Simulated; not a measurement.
For fcc Pt, PBEsol+SOC (PAW) gives:

| Property | Result |
|---|---|
| lattice parameter a | 3.920 Å |
| bulk modulus | 283 GPa |

**Question.** What does PBE0 (PAW) give for the same quantities?

**Answer.** 
- lattice constant a: 3.927 Å (rises by 0.2 %)
- bulk modulus: 270 GPa (decreases by 4.6 %)

For comparison: lattice constant a 3.913 Å (measured, static lattice: zero-point anharmonic expansion removed; as tabulated in Mejia-Rodriguez and Trickey (2018), arXiv:1807.09216); bulk modulus 289 GPa (measured, corrected for temperature and zero-point phonon effects; as tabulated in Levämäki et al. (2014), arXiv:1402.3671).

Changes are worked out from the printed values.

Unless a cell is named, each level is at its own relaxed cell (PBEsol+SOC 15.06, PBE0 15.13 Å³/atom).

Levels without +SOC leave out spin–orbit coupling, which shifts energies and cells of such heavy elements.

The crystal itself was run without spin with PBE0; a magnetic state was not tried in these runs.

The program's density-functional and Hartree–Fock values are scalar-relativistic unless marked +SOC, with PAW data made under PBE.

The program is a code for electronic structure.
